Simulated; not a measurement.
## Computed properties of Mg

Mg:
```yaml
crystal:
  lattice:
    - [3.20969, 0.00000, 0.00000]
    - [-1.60485, 2.77967, 0.00000]
    - [0.00000, 0.00000, 5.14019]
  atoms:
    - { symbol: Mg, position: [0.33333, 0.66667, 0.75000] }
    - { symbol: Mg, position: [0.66667, 0.33333, 0.25000] }
```

Space group P6_3/mmc (No. 194), hcp (Mg type); conventional cell a = b = 3.2097 Å, c = 5.1402 Å, α = β = 90.00°, γ = 120.00°.

Method: the unnamed program at the PBE level (PAW). Structure relaxed to zero pressure with the same functional. Other levels are named where they apply.

### Cell and energy

```json
{
 "volume_per_atom": "22.93 Å³",
 "density": "1.76 g/cm³"
}
```

### Electronic structure

```json
{
 "electronic_character": "metallic (no gap)",
 "Density of states at the Fermi level": "0.41 states/eV per atom (mean over ±0.08 eV)"
}
```

### Mechanics

```json
{
  "Bulk modulus (Birch–Murnaghan fit)": "35.9 GPa",
  "Pressure derivative B′": "4.0",
  "Elastic constants (relaxed ions, GPa)": "C11 = 60.7, C12 = 25.2, C13 = 21.3, C33 = 68.6, C44 = 18.4",
  "mechanical_stability": "stable (all eigenvalues of C positive)",
  "hill_bulk_and_shear_moduli": "36.2 and 19.0 GPa",
  "Young's modulus": "48.4 GPa",
  "Poisson's ratio": "0.28",
  "debye_temperature_from_the_elastic_constants": "383 K"
}
```

Measured values beside these (the calculation is for a static lattice, so differences also hold thermal and zero-point effects unless the basis says static lattice):

| quantity | measured | PBE | basis and source |
|---|---|---|---|
| V (Å³/atom) | 22.65 | 22.93 | static lattice; 0 K; as given in K. Lejaeghere, V. Van Speybroeck, G. Van Oost et al., Critical reviews in solid state and materials sciences (2013), arXiv:1204.2733 |
| B₀ (GPa) | 38.6 | 35.9 | static lattice; 0 K; as given in K. Lejaeghere, V. Van Speybroeck, G. Van Oost et al., Critical reviews in solid state and materials sciences (2013), arXiv:1204.2733 |
| C11 (GPa) | 63.5 | 60.7 | 0 K or low temperature; 0 K; extrapolated to 0 K; zero-point effects included; as given in arXiv:2305.03577 |
| C12 (GPa) | 25.9 | 25.2 | 0 K or low temperature; 0 K; extrapolated to 0 K; zero-point effects included; as given in arXiv:2305.03577 |
| C13 (GPa) | 21.7 | 21.3 | 0 K or low temperature; 0 K; extrapolated to 0 K; zero-point effects included; as given in arXiv:2305.03577 |
| C33 (GPa) | 66.5 | 68.6 | 0 K or low temperature; 0 K; extrapolated to 0 K; zero-point effects included; as given in arXiv:2305.03577 |
| C44 (GPa) | 18.4 | 18.4 | 0 K or low temperature; 0 K; extrapolated to 0 K; zero-point effects included; as given in arXiv:2305.03577 |

Symmetry was held in the PBE relaxation. As this level gives no gap, shear constants depend on the k-mesh and smearing (Fermi–Dirac, 0.1 eV here). Axis ratios of metals converge slowly with the k-mesh, so a and c are less sure than the volume. On the denser mesh and wider smearing of the elastic run this cell carries a stress of 0.5 GPa.

Potentials: the earlier of the program's two PAW sets.
